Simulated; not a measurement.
InSb (zinc blende): measured values beside static-lattice DFT from the program (plane waves, PAW), each functional on its own relaxed cell.

Basis and source of the measured values:
- a, V: static lattice; 0 K; static lattice: zero-point anharmonic expansion removed; as given in Daniel Mejia-Rodriguez, S. B. Trickey, Physical review. B. (2018), arXiv:1807.09216
- B₀: static lattice; 0 K; 0 K value with the zero-point phonon effect removed; as given in Daniel Mejia-Rodriguez, S. B. Trickey, Physical review. B. (2018), arXiv:1807.09216
- gap: E0, Γ; static lattice; as given in arXiv:2302.06325
- ΔH_f: room temperature; 298 K; as given in Yubo Zhang, Daniil A. Kitchaev, Julia Yang et al., npj Computational Materials (2018), doi:10.1038/s41524-018-0065-z

```
quantity        measured    PBE  r²SCAN
--------------  --------  -----  ------
a (Å)              6.468  6.635     [?]
V (Å³/atom)        33.82  36.51     [?]
B₀ (GPa)            46.1   36.7     [?]
gap (eV)            0.26   0.00     [?]
ΔH_f (eV/atom)     -0.16  -0.13     [?]
```

**Question.** Complete the blanks.

**Answer.** 
- a (Å), r²SCAN: 6.556
- V (Å³/atom), r²SCAN: 35.22
- B₀ (GPa), r²SCAN: 43.5
- gap (eV), r²SCAN: 0.00
- ΔH_f (eV/atom), r²SCAN: -0.25

Errors where the measurement is reduced to the static lattice: a: PBE 2.6 %, r²SCAN 1.4 %; V: PBE 7.9 %, r²SCAN 4.1 %; B₀: PBE -20.4 %, r²SCAN -5.7 %; gap: PBE -100.0 %, r²SCAN -100.0 %.

Where the basis is not the static lattice, differences also hold thermal and zero-point effects, which the calculations leave out.

All cells were relaxed under the symmetry of their starts (and spin orders); stability against distortions was not tested throughout. Scalar-relativistic: spin–orbit coupling is off unless named, which matters more the heavier the elements.

Potentials: the later of the program's two PAW sets.

The program is a plane-wave DFT code.

Formation energies count from the lowest solids of the elements computed at the same level, not from gases.
